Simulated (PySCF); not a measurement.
Reproducing measurements on C2H4

**Measured values to compare with.**

Wang, Chong, Molecules 2025, 30, 2887 (The role of exchange energy in modeling core-electron binding energies of strongly polar bonds) lists, for the gas: C 1s binding energy of C1/C2 290.82 eV.

From CORE65 (Golze, Keller, Rinke, J. Phys. Chem. Lett. 2020, 11, 1840), as tabulated in Jana, Herbert, J. Chem. Phys. 2023, 158, 094111, SI, for the gas: C 1s binding energy of C1/C2 290.82 eV.

How close the calculation comes is told at the end.

Species: C2H4.
SMILES with atom numbers: `[CH2:1]=[CH2:2]` (hydrogens: H3, H4 on C1; H5, H6 on C2)

Cartesian coordinates in Å at the PBE0-D3(BJ)/def2-SVP level; atoms count from 1:
```xyz
6
C2H4 angstrom
C     -0.6450   -0.1049    0.0615
C      0.6659    0.0712   -0.0837
H     -1.2744    0.6461    0.5483
H     -1.1483   -1.0062   -0.3017
H      1.2983   -0.6762   -0.5725
H      1.1667    0.9740    0.2789
```

Runs made with PySCF (gas phase, on this PBE0-D3(BJ)/def2-SVP geometry; non-relativistic but for the core-level run):

```
                                                                          level                           job  basis functions  wall time
delta-SCF UKS SCAN, pcX-2 on the ionised atom, pcseg-1 elsewhere, spin-free X2C  ΔSCF core ionisation, 1 hole               79      1.5 s
```

Hardware: one thread of an Intel Xeon Platinum 8375C at 2.90 GHz, no GPU, on a shared host.

## Comparison

**Core binding energies.** Delta-SCF UKS SCAN, pcX-2 on the ionised atom, pcseg-1 elsewhere, spin-free X2C in PySCF 2.14.0.

```json
{"level and atom": "C 1s, C1/C2", "computed (eV)": "290.76", "measured (eV)": "290.82 and 290.82", "computed − measured (eV)": "-0.06"}
```

Sources, in the order of the opening: Wang, Chong, Molecules 2025, 30, 2887 (The role of exchange energy in modeling core-electron binding energies of strongly polar bonds); CORE65 (Golze, Keller, Rinke, J. Phys. Chem. Lett. 2020, 11, 1840), as tabulated in Jana, Herbert, J. Chem. Phys. 2023, 158, 094111, SI. The computed values are vertical, without vibrational structure; measured positions hang on the energy calibration. Atoms equivalent by their bonding share one computed value, that of the first of them.

No measured geometry was used, and the causes of the misses weren't examined.
